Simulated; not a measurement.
Computed properties of CsCl

CsCl:
```
CELL_PARAMETERS angstrom
      3.96936     0.00000     0.00000
      0.00000     3.96936     0.00000
      0.00000     0.00000     3.96936
ATOMIC_POSITIONS crystal
  Cs 0.00000 0.00000 0.00000
  Cl 0.50000 0.50000 0.50000
```

Space group Pm-3m (No. 221), CsCl type; conventional cell a = b = c = 3.9694 Å, α = β = γ = 90.00°.

Method: LDA in a plane-wave PAW code. The cell and atoms are relaxed at this level. Other levels are named where they apply.

### Cell and energy

```json
{
 "volume_per_atom": "31.27 Å³",
 "density": "4.47 g/cm³",
 "Formation energy from the elements (no fitted shifts)": "-2.03 eV/atom"
}
```

### Electronic structure

```json
{
 "band_gap": "4.99 eV (direct)",
 "valence_band_maximum": "at Γ",
 "conduction_band_minimum": "at Γ",
 "Electron effective mass, band 1 of 2 at the edge": "1.3 along [100], 0.73 along [110], 0.52 along [111] (mₑ)",
 "Electron effective mass, band 2 of 2 at the edge": "0.33 along [100], 0.40 along [110], 0.52 along [111] (mₑ)",
 "Hole effective mass, band 1 of 3 at the edge": "2.7 along [100], 2.7 along [110], 2.7 along [111] (mₑ)",
 "Hole effective mass, band 2 of 3 at the edge": "2.7 along [100], 2.6 along [110], 2.7 along [111] (mₑ)",
 "Hole effective mass, band 3 of 3 at the edge": "0.48 along [100], 0.48 along [110], 0.48 along [111] (mₑ)"
}
```

### Mechanics

```json
{
 "Bulk modulus (Birch–Murnaghan fit)": "24.8 GPa",
 "Pressure derivative B′": "5.2"
}
```

Measured values beside these (the calculation is for a static lattice, so differences also hold thermal and zero-point effects unless the basis says static lattice):

```tsv
quantity	measured	LDA	basis and source
B₀ (GPa)	18.2	24.8	room temperature; as given in arXiv:1605.08080
ΔH_f (eV/atom)	-2.29	-2.03	room temperature; 298 K; as given in McBride, Gordon, Reno, NASA TM-4513 (1993)
```

Symmetry was held in the LDA relaxation. The references are the lowest solids computed at this level, not always the standard phases (solids in place of the gases). Spin–orbit coupling is left out wherever it is not named.

Potentials: the earlier of the program's two PAW sets. The files were generated under PBE; for other functionals the program regenerates the frozen cores, and for LDA and PBEsol the local potential too.
